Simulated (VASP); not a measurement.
Bulk modulus of bcc metals: measurement against LDA

Computed values from VASP (plane waves, PAW); cells keep the symmetry of their structure type. Static lattice, from a third-order Birch-Murnaghan fit over five volumes at each level.

Here x stands for LDA B0 and y for measured B0.

| solid | LDA B0 (GPa) | measured B0 (GPa) | cut-off (eV) | basis of the measured value |
|---|---|---|---|---|
| Cs | 2.4 | ? | 520 | 0 K, zero-point corrected |
| K | 4.5 | 3.8 | 520 | 0 K, zero-point corrected |
| Ba | 10.8 | 9.3 | 520 | 0 K, zero-point corrected |
| Li | 15.0 | 13.8 | 520 | 0 K, zero-point corrected |
| Nb | 198.8 | 173.2 | 520 | 0 K, zero-point corrected |
| Ta | 212.8 | 198.0 | 520 | 0 K, zero-point corrected |
| Mo | 291.2 | 264.7 | 520 | 0 K, zero-point corrected |

Using a straight line, estimate the missing y at x = 2.4 from the other rows, showing the fit.

With u = x - 122, the rows have u = -117.50, -111.20, -107.00, 76.80, 90.80, 169.20. Means: u 0.18333, y 110.47. About the means, the sum of products is 72989 and the sum of squares of u is 80392; the slope is their ratio. Least squares gives y = 110.30 + 0.90791·u. Residuals (row less fit): 0.18, -0.04, 0.65, -6.83, 5.26, 0.78; standard error 4.34 (degrees of freedom: 4). The slope is 0.908 with a standard error of 0.015. Before the fit, LDA less measured has mean 11.72, mean absolute 11.72 and median absolute 8.15 GPa over these 6 rows. At the withheld row, u = -119.60, so y = 110.30 + 0.90791 × (-119.60) = 1.71 GPa. The measured value is 2.1 GPa, 0.39 GPa above the prediction (0.1 % of the range of y in the table). The row lies outside the fitted rows, so this is an extrapolation. From the scatter of the fitted rows alone, a prediction at this place has a standard error of 5.03 GPa, so the miss is 0.1 times that.

Plain LDA misses this row by 0.3 GPa. The rows are a random draw of 7 from the 9 solids that have both values on this basis (zero-point corrected by the source), of 10 computed in this series. Not drawn: V to Ni and open 4f shells, rows kept for tests, unfit runs, cells that left their space group, values derived or compiled from fits, values whose temperature is given only as extrapolated, encyclopaedia, home-page and unnamed sources, sources from 2025 on. Measured values as quoted by these papers, many of them computational: Cs H. Levämäki et al., Physical Review B (2014), arXiv:1402.3671; K H. Levämäki et al., Physical Review B (2014), arXiv:1402.3671; Ba H. Levämäki et al., Physical Review B (2014), arXiv:1402.3671; Li H. Levämäki et al., Physical Review B (2014), arXiv:1402.3671; Nb Daniel Mejia-Rodriguez et al., Physical Review B (2018), arXiv:1807.09216; Ta H. Levämäki et al., Physical Review B (2014), arXiv:1402.3671; Mo Vázquez-Parga, Fernández-Martínez, Viñes, J. Chem. Theory Comput. (2023), doi:10.1021/acs.jctc.3c00612, Supporting ….
